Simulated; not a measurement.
According to the unnamed program at the PBEsol level (PAW), LuPd₃ in the Cu3Au type structure (Pm-3m) relaxes to a = 4.018 Å. Pd has 12 nearest neighbours from 2.84 Å (cuboctahedral). Against the elements it lies at -890 meV/atom, with no fitted shifts.

Electronic character: metallic (no gap). Gap from PBEsol with spin–orbit coupling: none (metallic).

The bulk modulus is 157 GPa. The relaxed-ion elastic constants in GPa are C11 = 215, C12 = 129, C44 = 89.3. The elastic constants imply a Debye temperature near 302 K. Bader charges are Lu +1.57, Pd -0.52 e.

Measured, for comparison: ΔH_f (eV/atom) -0.92 [room temperature; 298 K; as given in Amanda Wang, Ryan Kingsbury, Matthew McDermott et al., Scientific Reports (2021), doi:10.1038/s41598-021-94550-5] against -0.89. The calculation is for a static lattice.

The workflow started from an entry of the Crystallography Open Database (COD). Whether it is the stable phase at ambient conditions was not checked. The PBEsol relaxation kept the symmetry of its start; its stability against distortions is not shown here. The run is not spin-polarised. As this level gives no gap, shear constants depend on the k-mesh and smearing (Fermi–Dirac, 0.1 eV here). The references are the lowest solids computed at this level, not always the standard phases. Spin–orbit coupling is left out wherever it is not named.

Potentials: the later of the program's two PAW sets.
